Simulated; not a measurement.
La2O3 (La2O3 or Ni2Al3 type, P-3m1), PBEsol (plane waves, PAW), all energies at zero smearing, with the estimated change up to a 700 eV cutoff added, with one set of potentials and settings (totals compare only within such a set). Cell of 5 atoms (2 La, 3 O): -14015.137 eV.

| element | reference phase | E (eV/atom) |
|---|---|---|
| La | P6_3/mmc, 4 atoms in the cell | -6161.4715 |
| O | C2/m, 4 atoms in the cell, spin-polarised | -558.3609 |

Formation energy per atom, worked out: (-14015.137 − 2×(-6161.4715) − 3×(-558.3609))/5 = -3.422 eV/atom (-330 kJ per mol of atoms), at 0 K, without zero-point energy or fitted corrections.

Measured, for comparison: ΔH_f (eV/atom) -3.72 [room temperature; 298 K; as given in Yubo Zhang, Daniil A. Kitchaev, Julia Yang et al., npj Computational Materials (2018), doi:10.1038/s41524-018-0065-z] against -3.42. The calculation is for a static lattice.

The cell was relaxed with PBEsol under the symmetry of its start. The references are the lowest solids computed at this level, not always the standard phases (solids in place of the gases). Spin–orbit coupling is left out wherever it is not named.

Potentials: the earlier of the program's two PAW sets. The files were generated under PBE; for other functionals the program regenerates the frozen cores, and for LDA and PBEsol the local potential too.
